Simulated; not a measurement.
Problem. CuCl (zinc blende, F-43m) is relaxed with PBE (plane waves, PAW). What lattice parameters of the conventional cell result?

Solution. a = 5.423 Å.

Problem. Is it a metal or does it have a gap at this level?

Solution. A gap of 0.52 eV, direct.

Measured, for comparison: gap (eV) 3.39 [0 K or low temperature; 2 K; as given in arXiv:1206.3780] against 0.52; a (Å) 5.409 [0 K or low temperature; extrapolated to low temperature; as given in arXiv:1206.3780] against 5.423. The calculation is for a static lattice.

The cell was relaxed with PBE under the symmetry of its start. No spin polarisation was allowed.

Potentials: the earlier of the program's two PAW sets.
